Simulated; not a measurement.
# AlBSiH (doublet): correlated methods under varied settings, part 2 of 2

Gaussian basis; the settings change from run to run. Earlier steps stand in the parts before.

## Step 6: BCCD on UHF/cc-pVDZ

The input, in.yaml:

```yaml
crystal:
  periodic: [false, false, false]
  atoms:
    - {symbol: B, position_ang: [0.000000, 0.389670, 2.642240]}
    - {symbol: Al, position_ang: [0.000000, -0.298081, 0.649091]}
    - {symbol: Si, position_ang: [0.000000, 0.091685, -1.624044]}
    - {symbol: H, position_ang: [0.000000, 1.245050, -0.462962]}
basis:
  gaussian: {orbitals: cc-pVDZ}
magnetization: {spin_polarized: true, initial_magnetization: 1}
correlation: {method: bccd, electrons: valence}
```

Started as:

```sh
$ dft run in.yaml --threads 1 --pin off --events-out ev --progress --plain --max-ram 2393MiB
```

The program printed:

```text
Functional definition: HF
  name "HF"
  cite "Fock, Z. Phys. 61, 126 (1930) doi:10.1007/BF01340294"
  parent pbe
  exchange = exact_x
  correlation = 0
544 factors; integrals over basis functions are off by at most 1.1e-3 eV
mean field evaluation 1: about -15122.2271 eV, gradient 1.4e1 eV
mean field evaluation 2: about -15122.2564 eV, gradient 1.4e1 eV
mean field evaluation 4: about -15125.1925 eV, gradient 3.2e0 eV
mean field evaluation 8: about -15125.7488 eV, gradient 1.2e0 eV
mean field evaluation 16: about -15126.9143 eV, gradient 7.9e-3 eV
mean field evaluation 32: about -15127.0106 eV, gradient 1.0e-2 eV
mean field evaluation 64: about -15127.2672 eV, gradient 5.0e-6 eV
mean field evaluation 96: about -15125.7701 eV, gradient 2.0e-1 eV
mean field evaluation 128: about -15127.2325 eV, gradient 8.6e-1 eV
mean field evaluation 160: about -15125.2346 eV, gradient 2.6e0 eV
mean field evaluation 192: about -15126.9390 eV, gradient 4.6e-1 eV
mean field evaluation 224: about -15127.2630 eV, gradient 1.6e-1 eV
mean field evaluation 256: about -15127.0097 eV, gradient 6.3e-2 eV
mean field evaluation 288: about -15122.4582 eV, gradient 7.5e0 eV
mean field evaluation 320: about -15124.5157 eV, gradient 2.4e0 eV
mean field evaluation 352: about -15126.9688 eV, gradient 6.0e-3 eV
mean field evaluation 384: about -15122.7580 eV, gradient 1.1e1 eV
mean field evaluation 416: about -15126.1112 eV, gradient 1.3e-1 eV
mean field evaluation 448: about -15126.9913 eV, gradient 1.3e-1 eV
mean field evaluation 480: about -15126.6038 eV, gradient 6.9e-1 eV
mean field evaluation 512: about -15127.1508 eV, gradient 1.2e0 eV
mean field evaluation 544: about -15125.4887 eV, gradient 2.9e-1 eV
mean field evaluation 576: about -15125.6001 eV, gradient 1.3e0 eV
mean field evaluation 608: about -15125.7268 eV, gradient 9.4e-1 eV
mean field evaluation 640: about -15126.0205 eV, gradient 1.0e0 eV
mean field evaluation 672: about -15125.9147 eV, gradient 2.6e-1 eV
mean field evaluation 704: about -15126.9688 eV, gradient 4.2e-3 eV
mean field evaluation 736: about -15126.8801 eV, gradient 5.2e-1 eV
mean field evaluation 768: about -15126.3029 eV, gradient 4.2e-1 eV
mean field evaluation 800: about -15125.6809 eV, gradient 5.2e-4 eV
mean field evaluation 832: about -15125.1691 eV, gradient 4.4e-1 eV
mean field evaluation 864: about -15124.1141 eV, gradient 3.3e-1 eV
mean field evaluation 896: about -15124.1011 eV, gradient 2.2e-1 eV
mean field evaluation 928: about -15124.5431 eV, gradient 6.1e0 eV
mean field evaluation 960: about -15124.7547 eV, gradient 1.1e0 eV
mean field evaluation 992: about -15124.0992 eV, gradient 5.0e0 eV
mean field evaluation 1024: about -15124.3451 eV, gradient 2.6e-1 eV
mean field evaluation 1056: about -15124.6875 eV, gradient 9.3e0 eV
mean field evaluation 1088: about -15125.4739 eV, gradient 7.4e0 eV
mean field evaluation 1120: about -15123.6722 eV, gradient 7.8e0 eV
mean field evaluation 1152: about -15122.3876 eV, gradient 9.8e0 eV
mean field evaluation 1184: about -15126.2928 eV, gradient 7.2e0 eV
mean field evaluation 1216: about -15126.1123 eV, gradient 2.6e-4 eV
mean field -15127.26720956 eV, -555.9168163215 hartree, gradient 5.0e-6 eV, S^2 1.755150; 29 other end points of the search recorded, 0 dependent functions left out
determinant -15127.26720956 eV, -555.9168163215 hartree, with singles and doubles -15133.10563571 eV, -556.1313745248 hartree
determinant -15127.12306608 eV, -555.9115191463 hartree, with singles and doubles -15132.89089422 eV, -556.1234829207 hartree
determinant -15127.01063279 eV, -555.9073872991 hartree, with singles and doubles -15132.93345019 eV, -556.1250468238 hartree
determinant -15126.96878629 eV, -555.9058494685 hartree, with singles and doubles -15132.88839693 eV, -556.1233911471 hartree
determinant -15126.93510007 eV, -555.9046115226 hartree, with singles and doubles -15132.87362792 eV, -556.1228483959 hartree
determinant -15126.91426505 eV, -555.9038458499 hartree, with singles and doubles -15132.89776567 eV, -556.1237354419 hartree
determinant -15126.68577881 eV, -555.8954491353 hartree, with singles and doubles -15132.53852696 eV, -556.1105336627 hartree
determinant -15126.35381432 eV, -555.8832496653 hartree, with singles and doubles -15132.86910691 eV, -556.1226822520 hartree
determinant -15126.11231393 eV, -555.8743746898 hartree, with singles and doubles -15132.75193514 eV, -556.1183762686 hartree
determinant -15125.71963805 eV, -555.8599441174 hartree, with singles and doubles -15131.99064065 eV, -556.0903992122 hartree
determinant -15125.68092375 eV, -555.8585213929 hartree, with singles and doubles -15131.52569916 eV, -556.0733129276 hartree
determinant -15125.18836525 eV, -555.8404202021 hartree, with singles and doubles -15131.40615760 eV, -556.0689198563 hartree
determinant -15127.26720956 eV, -555.9168163215 hartree, with singles and doubles -15133.12056487 eV, -556.1319231614 hartree
determinant -15127.12306608 eV, -555.9115191463 hartree, with singles and doubles -15132.89389690 eV, -556.1235932670 hartree
determinant -15127.01063279 eV, -555.9073872991 hartree, with singles and doubles -15132.95420268 eV, -556.1258094638 hartree
determinant -15126.96878629 eV, -555.9058494685 hartree, with singles and doubles -15132.91049531 eV, -556.1242032477 hartree
determinant -15126.93510007 eV, -555.9046115226 hartree, with singles and doubles -15132.89658051 eV, -556.1236918881 hartree
determinant -15126.91426505 eV, -555.9038458499 hartree, with singles and doubles -15132.92792444 eV, -556.1248437562 hartree
determinant -15126.35381432 eV, -555.8832496653 hartree, with singles and doubles -15132.87268154 eV, -556.1228136170 hartree
determinant -15126.11231393 eV, -555.8743746898 hartree, with singles and doubles -15132.85264548 eV, -556.1220773054 hartree
11 core orbitals not correlated: weight in the atoms' cores, before any rotation towards them, 1.000 or more for the frozen orbitals, at most 0.000 for the correlated occupied ones
reference -15127.26720956 eV, -555.9168163215 hartree; 6, 5 occupied and 38, 39 virtual orbitals, 544 factors
second order -4.54559453 eV of doubles, -0.00000000 eV of singles
cycle   1  -5.83925719 eV  change    1.4e-2 eV  update   2.4e-2
cycle   2  -5.83641226 eV  change    2.8e-3 eV  update   6.8e-3
cycle   3  -5.82934356 eV  change    7.1e-3 eV  update   5.0e-3
cycle   4  -5.82802160 eV  change    1.3e-3 eV  update   3.1e-3
cycle   5  -5.82924362 eV  change   -1.2e-3 eV  update   1.8e-3
cycle   6  -5.82959273 eV  change   -3.5e-4 eV  update   1.1e-3
cycle   7  -5.82954885 eV  change    4.4e-5 eV  update   7.3e-4
cycle   8  -5.82955404 eV  change   -5.2e-6 eV  update   5.0e-4
cycle   9  -5.82951615 eV  change    3.8e-5 eV  update   3.0e-4
cycle  10  -5.82944596 eV  change    7.0e-5 eV  update   1.8e-4
cycle  11  -5.82941886 eV  change    2.7e-5 eV  update   1.3e-4
cycle  12  -5.82939346 eV  change    2.5e-5 eV  update   8.5e-5
cycle  13  -5.82940818 eV  change   -1.5e-5 eV  update   5.6e-5
cycle  14  -5.82941077 eV  change   -2.6e-6 eV  update   3.3e-5
cycle  15  -5.82941128 eV  change   -5.1e-7 eV  update   1.9e-5
cycle  16  -5.82940649 eV  change    4.8e-6 eV  update   1.2e-5
WARN: the results are in doubt because among natural orbitals full CI differs from the method by -0.094 eV
Total energy: -15133.09661606 eV, -556.1310430588 hartree
In doubt: among natural orbitals full CI differs from the method by -0.094 eV
```

It took 34 s on 1 thread of Arm Neoverse V2, shared host.

From the report: ⟨S²⟩ of the determinant 1.755 (pure doublet: 0.75); correlation -5.8294 eV; largest double amplitude 0.07. Mind the lines of doubt at the end of the log.

## Step 7: The runs in one table

 † marks a result that the program doubts.

```
                               level         correlated  functions  energy (eV)   time
                NEVPT2(1,2)/STO-3G †            valence         24  -14947.1507  1.4 s
                  BCCD on UHF/STO-3G                all         24  -14948.8308  2.5 s
                  MP2 on UHF/cc-pVDZ            valence         55  -15131.8128    6 s
CCSD(T)/6-31G (on r2SCAN orbitals) †  outside noble gas         37  -15128.7493   22 s
               BCCD on UHF/cc-pVDZ †            valence         55  -15133.0966   34 s
```

## Step 8: What came out

What follows sums up all 2 parts.

| quantity | value |
| --- | --- |
| runs | 5 |
| quickest | NEVPT2(1,2)/STO-3G †, 1.4 s |
| slowest | BCCD on UHF/cc-pVDZ †, 34 s |

Total energies in different bases, with other cores or another treatment of relativity can't be set against each other. BCCD on UHF/cc-pVDZ † took 25 times as long as NEVPT2(1,2)/STO-3G †; the jobs differ in more than the method.
